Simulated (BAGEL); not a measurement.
**C4H5N ((Z)-2-Butenenitrile) at HF/3-21G (density fitting with cc-pvqz-jkfit)**

Aim: the vertical singlet–triplet gap of C4H5N ((Z)-2-Butenenitrile) at HF/3-21G (density fitting with cc-pvqz-jkfit), from 2 runs. 

Program for the calculation: BAGEL 1.2.2.

**What was measured.**

From NIST CCCBDB, for the gas: dipole moment 4.08 D.

The runs below are set against these values where they give the same quantity.

## 1. The molecule

C4H5N has 10 atoms, charge 0, and is taken as a singlet. SMILES: `C/C=C\C#N`. The coordinates come from a PBE0-D4/def2-TZVP relaxation.

Bond lengths: C1–C2 1.482 Å, C2–C3 1.335 Å, C3–C4 1.422 Å, C4–N5 1.153 Å, C1–H6 1.090 Å, C1–H7 1.094 Å, C1–H8 1.094 Å, C2–H9 1.087 Å, C3–H10 1.084 Å. Some angles: C1–C2–C3 125.9°, C2–C3–C4 122.8°, C3–C4–N5 179.4°, C1–C2–H9 117.0°, C3–C2–H9 117.1°, C2–C1–H6 112.1°, C2–C1–H7 110.3°, C2–C1–H8 110.3°, C2–C3–H10 121.1°, C4–C3–H10 116.1°.

## 2. The energy at HF/3-21G (density fitting with cc-pvqz-jkfit)

Input file calc.json:

```json
{ "bagel": [

{
  "title": "molecule",
  "basis": "3-21g",
  "df_basis": "cc-pvqz-jkfit",
  "angstrom": true,
  "geometry": [
    { "atom": "C", "xyz": [   -0.874350,   -0.903410,    0.329390 ] },
    { "atom": "C", "xyz": [    0.499540,   -0.370780,    0.490720 ] },
    { "atom": "C", "xyz": [    1.000340,    0.703190,   -0.123930 ] },
    { "atom": "C", "xyz": [    0.245920,    1.488860,   -1.037750 ] },
    { "atom": "N", "xyz": [   -0.355550,    2.133460,   -1.780250 ] },
    { "atom": "H", "xyz": [   -1.464900,   -0.309790,   -0.368830 ] },
    { "atom": "H", "xyz": [   -0.841030,   -1.937140,   -0.028320 ] },
    { "atom": "H", "xyz": [   -1.388710,   -0.925420,    1.295110 ] },
    { "atom": "H", "xyz": [    1.158350,   -0.903380,    1.171210 ] },
    { "atom": "H", "xyz": [    2.020400,    1.024390,    0.052650 ] }
  ]
},
{ "title": "hf" },
{ "title": "print", "file": "orbitals.molden", "orbitals": true }

]}
```

Run with:

```
$ BAGEL_NUM_THREADS=1 BAGEL calc.json > calc.out
```

The program printed:

```text
* using 1 threads per process

  ===============================================================
  ===============================================================

  *** Geometry ***

  { "atom" : "C", "xyz" : [     -1.652282,     -1.707197,      0.622457 ] },
  { "atom" : "C", "xyz" : [      0.943994,     -0.700673,      0.927326 ] },
  { "atom" : "C", "xyz" : [      1.890369,      1.328837,     -0.234194 ] },
  { "atom" : "C", "xyz" : [      0.464721,      2.813538,     -1.961063 ] },
  { "atom" : "N", "xyz" : [     -0.671892,      4.031655,     -3.364185 ] },
  { "atom" : "H", "xyz" : [     -2.768260,     -0.585418,     -0.696988 ] },
  { "atom" : "H", "xyz" : [     -1.589316,     -3.660664,     -0.053517 ] },
  { "atom" : "H", "xyz" : [     -2.624282,     -1.748790,      2.447403 ] },
  { "atom" : "H", "xyz" : [      2.188964,     -1.707141,      2.213266 ] },
  { "atom" : "H", "xyz" : [      3.818003,      1.935817,      0.099494 ] },

  Number of auxiliary basis functions:      785

  Since a DF basis is specified, we compute 2- and 3-index integrals:
    o Being stored without compression. Storage requirement is 0.019 GB

  Number of basis functions:       55
  Number of electrons      :       36

    * METHOD: MOLECULE                             0.57

  *** RHF ***

  === Nuclear Repulsion ===
   142.5405303789

      * DIIS with orbital gradients will be used.

  === RHF iteration (3-21g) ===
      0       -207.49188329          0.02352164           0.08
      1       -207.56788033          0.01933397           0.08
      2       -207.64133452          0.00289868           0.08
      3       -207.64424081          0.00073362           0.08
      4       -207.64443961          0.00019364           0.08
      5       -207.64445712          0.00006741           0.08
      6       -207.64445898          0.00002841           0.08
      7       -207.64445935          0.00000712           0.08
      8       -207.64445938          0.00000451           0.08
      9       -207.64445939          0.00000240           0.08
     10       -207.64445939          0.00000112           0.08
     11       -207.64445939          0.00000047           0.08
     12       -207.64445939          0.00000021           0.08
     13       -207.64445939          0.00000012           0.08
     14       -207.64445939          0.00000004           0.08
     15       -207.64445939          0.00000003           0.08
     16       -207.64445939          0.00000001           0.08
    * SCF iteration converged.

    * Permanent dipole moment:
           (   -0.523656,     1.165841,    -1.109177) a.u.

    * METHOD: HF                                   1.48

    * METHOD: PRINT                                0.01

  ===============================================================
```

Wall time 2.2 s (1 thread of Arm Neoverse V2, shared host); peak memory 0.11 GiB.

## 3. The triplet

Input file input.json:

```json
{ "bagel": [

{
  "title": "molecule",
  "basis": "3-21g",
  "df_basis": "cc-pvqz-jkfit",
  "angstrom": "true",
  "geometry": [
    { "atom": "C", "xyz": [   -0.874350,   -0.903410,    0.329390 ] },
    { "atom": "C", "xyz": [    0.499540,   -0.370780,    0.490720 ] },
    { "atom": "C", "xyz": [    1.000340,    0.703190,   -0.123930 ] },
    { "atom": "C", "xyz": [    0.245920,    1.488860,   -1.037750 ] },
    { "atom": "N", "xyz": [   -0.355550,    2.133460,   -1.780250 ] },
    { "atom": "H", "xyz": [   -1.464900,   -0.309790,   -0.368830 ] },
    { "atom": "H", "xyz": [   -0.841030,   -1.937140,   -0.028320 ] },
    { "atom": "H", "xyz": [   -1.388710,   -0.925420,    1.295110 ] },
    { "atom": "H", "xyz": [    1.158350,   -0.903380,    1.171210 ] },
    { "atom": "H", "xyz": [    2.020400,    1.024390,    0.052650 ] }
  ]
},
{
  "title": "uhf",
  "nopen": 2
},
{
  "title": "print",
  "file": "orbitals.molden",
  "orbitals": "true"
}

]}
```

Run with:

```
$ BAGEL_NUM_THREADS=1 BAGEL input.json > input.out
```

The program printed:

```text
* using 1 threads per process

  ===============================================================
  ===============================================================

  *** Geometry ***

  { "atom" : "C", "xyz" : [     -1.652282,     -1.707197,      0.622457 ] },
  { "atom" : "C", "xyz" : [      0.943994,     -0.700673,      0.927326 ] },
  { "atom" : "C", "xyz" : [      1.890369,      1.328837,     -0.234194 ] },
  { "atom" : "C", "xyz" : [      0.464721,      2.813538,     -1.961063 ] },
  { "atom" : "N", "xyz" : [     -0.671892,      4.031655,     -3.364185 ] },
  { "atom" : "H", "xyz" : [     -2.768260,     -0.585418,     -0.696988 ] },
  { "atom" : "H", "xyz" : [     -1.589316,     -3.660664,     -0.053517 ] },
  { "atom" : "H", "xyz" : [     -2.624282,     -1.748790,      2.447403 ] },
  { "atom" : "H", "xyz" : [      2.188964,     -1.707141,      2.213266 ] },
  { "atom" : "H", "xyz" : [      3.818003,      1.935817,      0.099494 ] },

  Number of auxiliary basis functions:      785

  Since a DF basis is specified, we compute 2- and 3-index integrals:
    o Being stored without compression. Storage requirement is 0.019 GB

  Number of basis functions:       55
  Number of electrons      :       36

    * METHOD: MOLECULE                             0.59

  *** Open-shell HF ***

  === Nuclear Repulsion ===
   142.5405303789

      * DIIS with orbital gradients will be used.

  === UHF iteration (3-21g) ===
      0       -207.33795400          0.04523935           0.16
      1       -207.43671570          0.03661205           0.15
      2       -207.46076349          0.03361697           0.15
      3       -207.52550306          0.00237330           0.15
      4       -207.53000729          0.00106610           0.15
      5       -207.53114246          0.00043307           0.16
      6       -207.53200033          0.00015661           0.16
      7       -207.53231495          0.00011777           0.16
      8       -207.53252587          0.00010264           0.16
      9       -207.53284616          0.00007316           0.15
     10       -207.53316401          0.00002726           0.15
     11       -207.53318920          0.00001672           0.15
     12       -207.53321126          0.00001118           0.16
     13       -207.53322391          0.00000653           0.15
     14       -207.53323059          0.00000365           0.15
     15       -207.53323286          0.00000165           0.15
     16       -207.53323316          0.00000087           0.15
     17       -207.53323320          0.00000030           0.15
     18       -207.53323320          0.00000016           0.15
     19       -207.53323320          0.00000010           0.15
     20       -207.53323320          0.00000006           0.15
     21       -207.53323320          0.00000004           0.15
     22       -207.53323320          0.00000003           0.15
     23       -207.53323320          0.00000002           0.15
     24       -207.53323320          0.00000001           0.15
    * SCF iteration converged.

    * S^2 (UHF) is 2.1788

    * Permanent dipole moment:
           (   -0.631191,     0.886818,    -0.940165) a.u.

    * METHOD: UHF                                  4.01

    * METHOD: PRINT                                0.01

  ===============================================================
```

Wall time 4.8 s (1 thread of Arm Neoverse V2, shared host); peak memory 0.11 GiB.

## 4. Outcome

At HF/3-21G (density fitting with cc-pvqz-jkfit):

```
                                        quantity          value
                           singlet: total energy  -207.64446 Eh
                          singlet: dipole moment         4.30 D
                            singlet: HOMO energy      -10.21 eV
                            singlet: LUMO energy        3.01 eV
                          singlet: HOMO–LUMO gap       13.22 eV
                           triplet: total energy  -207.53323 Eh
                          triplet: dipole moment         3.66 D
                                   triplet: ⟨S²⟩          2.179
vertical energy of the triplet above the singlet       3.027 eV
```

In words: At this shape the triplet lies 3.03 eV (70 kcal/mol) above the singlet. At HF/3-21G: Experiment gives 4.08 D for the dipole moment (NIST CCCBDB), so the computed value is 0.22 D (5 %) too high. ⟨S²⟩ (triplet) is 2.18 where a pure triplet has 2.00: the reference is spin-contaminated.
